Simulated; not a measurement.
A calculation on litharge PbO returned lattice constant a 4.056 Å, lattice parameter c 5.616 Å.

For reference: lattice constant a 3.975 Å (measured, room temperature, no zero-point or thermal correction, sources range from 3.964 to 3.975; as tabulated in Canepa et al. (2012), arXiv:1204.2842); lattice parameter c 5.023 Å (measured, room temperature, not corrected to a static lattice, sources range from 4.995 to 5.023; as tabulated in Canepa et al. (2012), arXiv:1204.2842).

**Question.** Which level of theory produced these numbers?
A. r²SCAN+SOC
B. PBE
C. PBE0
D. PBE-D3(BJ)

**Answer.** B, PBE

The others give: PBE-D3(BJ) 4.034 Å, 4.994 Å; r²SCAN+SOC 3.972 Å, 5.350 Å; PBE0 3.979 Å, 5.577 Å.

Unless a cell is named, each level is at its own relaxed cell (PBE 23.10, PBE-D3(BJ) 20.32, PBE0 22.07, r²SCAN+SOC 21.11 Å³/atom).

Caveats: the cell comes from a level without a dispersion term, which matters for the spacing of layers, chains or molecules (r²SCAN+SOC, PBE0, PBE). In the relaxed PBE-D3(BJ) structure a distance lies near a switch of the dispersion term, which can move that cell. The program's density-functional and Hartree–Fock values are scalar-relativistic unless marked +SOC, with PAW data made under PBE.
